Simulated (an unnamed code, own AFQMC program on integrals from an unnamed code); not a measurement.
# BH₂O (doublet): AFQMC on the coupled-cluster ladder at angle O2–B1–H3 = 87.7°, cc-pVDZ, part 2 of 2

unnamed code, Gaussian basis, and an in-house AFQMC program on its integrals; all values are calculated; cc-pVDZ, frozen cores. Earlier steps stand in the parts before.

**9. CCSDT(Q) on UHF**

Input file in.yaml:

```yaml
crystal:
  periodic: [false, false, false]
  atoms:
    - {symbol: B, position_ang: [0.000000, -0.458669, 0.658259]}
    - {symbol: O, position_ang: [0.000000, 0.287806, -0.446188]}
    - {symbol: H, position_ang: [0.000000, 0.562282, 1.290143]}
    - {symbol: H, position_ang: [0.000000, -0.211126, -1.268020]}
basis:
  gaussian: {orbitals: cc-pVDZ}
magnetization: {spin_polarized: true, initial_magnetization: 1}
correlation: {method: ccsdt_q, electrons: outside_noble_gas}
```

The run is started by

```sh
dft run in.yaml --threads 1 --pin off --events-out ev --progress --plain --max-ram 1382MiB
```

Standard output, shortened:

```text
Functional definition: HF
  name "HF"
  cite "Fock, Z. Phys. 61, 126 (1930) doi:10.1007/BF01340294"
  parent pbe
[...]
685 factors; integrals over basis functions are off by at most 1.7e-7 eV
[...]
mean field -2739.02491321 eV, -100.6573089826 hartree, gradient 3.0e-6 eV, S^2 0.754702; 0 other end points of the search recorded, 0 dependent functions left out
2 core orbitals not correlated: weight in the atoms' cores, before any rotation towards them, 1.000 or more for the frozen orbitals, at most 0.000 for the correlated occupied ones
reference -2739.02491321 eV, -100.6573089826 hartree; 6, 5 occupied and 30, 31 virtual orbitals, 685 factors
second order -7.02324295 eV of doubles, -0.00000000 eV of singles
cycle   1  -7.20489921 eV  change   -1.8e-1 eV  update   8.3e-2
[...]
cycle  16  -7.69735663 eV  change   -8.8e-8 eV  update   1.0e-6
perturbative correction -0.01822999 eV, -0.0006699398 hartree
Total energy: -2746.74049983 eV, -100.9408515613 hartree
```

Run time: 19 s. Hardware: 1 thread of Arm Neoverse V1, shared host; peak memory 0.33 GiB.

From the report: ⟨S²⟩ of the determinant 0.755 (pure doublet: 0.75); correlation -7.7156 eV; T1 0.020; largest double amplitude 0.05.

**10. Phaseless AFQMC, CISD trial on UHF**

It reads the integrals that the CCSD(T) run on this determinant wrote.

The run is started by

```sh
afqmc ham --method phaseless --trial cisd --walkers 60 --populations 1 --least-time 40 --time-step 0.005 --steps-per-block 50 --equilibration-blocks 28 --max-blocks 300 --target-error 0.0004 --factor-cut 1e-05 --start spin_pure --seed 4784 --release-times 0.24,0.51,0.99,1.62,2.4 --release-step 0.03 --release-every 4 --taylor-order 6
```

Standard output:

```text
orbitals 36  electrons 6 5  factors 283 of 347
reference energy -100.65730743 Eh
CCSD correlation -0.27525019 Eh in 13 cycles, weight of the determinant in the CISD state 0.9054
energy of the start -100.932467 Eh
 block  time / (1/Eh)  mean weight  energy / Eh
     1     0.250  0.9995  -100.929538
     2     0.500  0.9993  -100.933226
     3     0.750  1.0033  -100.932885
     4     1.000  0.9979  -100.939769
     5     1.250  1.0012  -100.935080
     6     1.500  1.0004  -100.934916
     7     1.750  1.0029  -100.940251
     8     2.000  1.0021  -100.939986
     9     2.250  1.0009  -100.941638
    10     2.500  1.0021  -100.937855
    17     4.250  0.9995  -100.937754
    25     6.250  1.0013  -100.945023
    33     8.250  0.9997  -100.933000
    41    10.250  0.9985  -100.939959
    49    12.250  1.0012  -100.949208
    57    14.250  0.9996  -100.942379
    65    16.250  1.0005  -100.942540
    73    18.250  1.0008  -100.959131
    81    20.250  1.0001  -100.941993
    89    22.250  1.0011  -100.968994
    97    24.250  0.9984  -100.936165
   105    26.250  1.0004  -100.930734
   113    28.250  0.9987  -100.937841
   121    30.250  0.9998  -100.944308
   129    32.250  0.9989  -100.936982
   137    34.250  1.0017  -100.941291
   145    36.250  1.0010  -100.937565
   153    38.250  0.9998  -100.952687
   161    40.250  0.9993  -100.934085
   169    42.250  0.9937  -100.946674
   177    44.250  1.0000  -100.938385
   185    46.250  1.0004  -100.938594
   193    48.250  0.9996  -100.936012
   201    50.250  1.0012  -100.941562
   209    52.250  0.9979  -100.934959
   217    54.250  0.9983  -100.942371
   225    56.250  0.9998  -100.933573
   233    58.250  1.0007  -100.936475
   241    60.250  1.0010  -100.933199
   249    62.250  1.0010  -100.946207
   257    64.250  1.0022  -100.940821
   265    66.250  1.0002  -100.963433
   273    68.250  1.0016  -100.937164
   281    70.250  0.9990  -100.948903
   289    72.250  0.9985  -100.943539
   297    74.250  1.0000  -100.938683
   305    76.250  0.9994  -100.943860
   313    78.250  0.9977  -100.937793
   321    80.250  1.0002  -100.939989
blocks merged  error / Eh  count
     1  0.000382  300
     2  0.000445  150
     4  0.000490  75
     8  0.000460  37
    16  0.000607  18
    32  0.000522  9
released: time / (1/Eh)  energy / Eh  error  mean overlap
  0.24  -100.941011  0.000482  0.9979
  0.51  -100.940330  0.000386  1.0008
  0.99  -100.941019  0.000473  0.9975
  1.62  -100.940618  0.000534  1.0026
  2.40  -100.939207  0.000814  1.0556
energy -100.941063 +/- 0.000607 Eh
```

Hardware: 1 thread of Arm Neoverse V1, shared host.

Energy -2746.7463 ± 0.0165 eV. The run doesn't count as converged. Caveats: constraint bias not in the error; error not settled; error above the target.

**11. Phaseless AFQMC, single-determinant trial on UHF**

It reads the integrals that the CCSD(T) run on this determinant wrote.

The run is started by

```sh
afqmc ham --method phaseless --trial hf --walkers 120 --populations 1 --least-time 40 --time-step 0.005 --steps-per-block 20 --equilibration-blocks 112 --max-blocks 600 --target-error 0.0012000000000000001 --factor-cut 1e-05 --start spin_pure --seed 4943 --taylor-order 6
```

Standard output:

```text
orbitals 36  electrons 6 5  factors 283 of 347
reference energy -100.65730743 Eh
CCSD correlation -0.27525019 Eh in 13 cycles, weight of the determinant in the CISD state 0.9054
energy of the start -100.657377 Eh
 block  time / (1/Eh)  mean weight  energy / Eh
     1     0.100  1.0023  -100.737871
     2     0.200  1.0023  -100.806965
     3     0.300  1.0018  -100.842861
     4     0.400  1.0033  -100.854405
     5     0.500  1.0044  -100.880486
     6     0.600  1.0013  -100.894582
     7     0.700  1.0026  -100.909975
     8     0.800  1.0012  -100.928406
     9     0.900  1.0009  -100.931732
    10     1.000  1.0003  -100.928220
    18     1.800  1.0021  -100.915725
    35     3.500  1.0002  -100.968330
    52     5.200  1.0024  -100.937810
    69     6.900  1.0006  -100.952977
    86     8.600  1.0012  -100.923887
   103    10.300  1.0000  -100.934800
   120    12.000  0.9984  -100.992578
   137    13.700  1.0023  -100.924076
   154    15.400  1.0019  -100.972965
   171    17.100  1.0026  -100.995772
   188    18.800  0.9976  -100.896967
   205    20.500  1.0023  -100.957262
   222    22.200  0.9979  -100.966316
   239    23.900  0.9990  -100.952734
   256    25.600  1.0022  -100.948127
   273    27.300  0.9992  -100.938304
   290    29.000  0.9985  -100.920755
   307    30.700  1.0006  -100.994312
   324    32.400  0.9991  -100.936594
   341    34.100  1.0015  -100.973449
   358    35.800  1.0002  -100.963436
   375    37.500  0.9997  -100.955189
   392    39.200  0.9982  -100.897271
   409    40.900  1.0028  -100.950881
   426    42.600  1.0022  -100.960463
   443    44.300  1.0023  -100.954929
   460    46.000  1.0019  -100.952654
   477    47.700  0.9970  -100.925256
   494    49.400  0.9995  -100.922194
   511    51.100  1.0019  -100.964013
   528    52.800  0.9996  -100.904266
   545    54.500  0.9984  -100.938269
   562    56.200  0.9978  -100.898971
   579    57.900  0.9997  -100.964850
   596    59.600  1.0011  -100.942494
   613    61.300  0.9970  -100.921467
   630    63.000  0.9997  -100.937879
   647    64.700  1.0023  -100.898016
   664    66.400  0.9990  -100.956533
   681    68.100  0.9996  -100.923076
   698    69.800  1.0005  -100.913468
blocks merged  error / Eh  count
     1  0.001033  600
     2  0.001342  300
     4  0.001653  150
     8  0.001935  75
    16  0.002096  37
    32  0.002063  18
    64  0.002062  9
energy -100.945712 +/- 0.002096 Eh
```

Energy -2746.8728 ± 0.0570 eV. Caveats: constraint bias not in the error; error above the target.

**12. Free-projection AFQMC, CISD trial on UHF**

It reads the integrals that the CCSD(T) run on this determinant wrote.

The run is started by

```sh
afqmc ham --method free --trial cisd --walkers 60 --time-step 0.03 --max-blocks 80 --target-error 0.0004 --factor-cut 1e-05 --seed 766 --times 0,0.21,0.42,0.81,1.2,1.8,2.4,3 --taylor-order 8
```

Standard output:

```text
orbitals 36  electrons 6 5  factors 283 of 347
reference energy -100.65730743 Eh
CCSD correlation -0.27525019 Eh in 13 cycles, weight of the determinant in the CISD state 0.9054
repeat  energy at the last time / Eh  error
    10  -100.939450  0.001102
    20  -100.939492  0.000946
    30  -100.939494  0.000707
    40  -100.939860  0.000727
    50  -100.939686  0.000716
    60  -100.939409  0.000713
    70  -100.939783  0.000681
    80  -100.939843  0.000611
time / (1/Eh)  energy / Eh  error  mean overlap
  0.00  -100.932656  0.000251  1.1047
  0.21  -100.936799  0.000260  1.1045
  0.42  -100.938835  0.000259  1.1039
  0.81  -100.940153  0.000325  1.0961
  1.20  -100.940154  0.000369  1.1107
  1.80  -100.940226  0.000408  1.1311
  2.40  -100.940358  0.000545  1.1370
  3.00  -100.939843  0.000611  1.1281
energy -100.939843 +/- 0.000611 Eh
```

Energy -2746.7131 ± 0.0166 eV. Caveats: remainder of the start not in the error; error above the target.

**13. AFQMC on the ladder**

On the UHF determinant, counted from CCSDT(Q) (a yardstick, not exact):

```
                                                             level  energy (eV)  from CCSDT(Q) (meV)  statistical error (meV)
                                                                HF   -2739.0249              +7715.6                                  
                                                               MP2   -2746.0481               +692.4                                  
                                                              CCSD   -2746.5148               +225.7                                  
                                                           CCSD(T)   -2746.7051                +35.4                                  
                                                          CCSDT(Q)   -2746.7405                  0.0                                  
Phaseless AFQMC, single-determinant trial, step 0.005, 120 walkers   -2746.8728               -132.3                     57.0
          Free-projection AFQMC, CISD trial, step 0.03, 60 walkers   -2746.7131                +27.4                     16.6
```

The functionals' totals stand on their own zeros and serve differences with other points: PBE -2750.561 eV; r2SCAN -2752.523 eV; PBE0 -2750.760 eV; B3LYP -2754.100 eV; wB97M-V -2752.787 eV; B2PLYP -2751.336 eV.

**14. Summary of results**

The summary covers parts 1 to 2.

```
                                                      quantity              value
                                  CCSD(T) on UHF from CCSDT(Q)          +35.4 meV
Phaseless AFQMC, single-determinant trial on UHF from CCSDT(Q)  -132.3 ± 57.0 meV
        Free-projection AFQMC, CISD trial on UHF from CCSDT(Q)   +27.4 ± 16.6 meV
```

Free projection has no constraint; at the last time it gives +27.4 ± 16.6 meV, and from a start that isn't spin pure other spins can mix in. Error bars are statistical and leave out the constraint, the time step and what remains of the start.
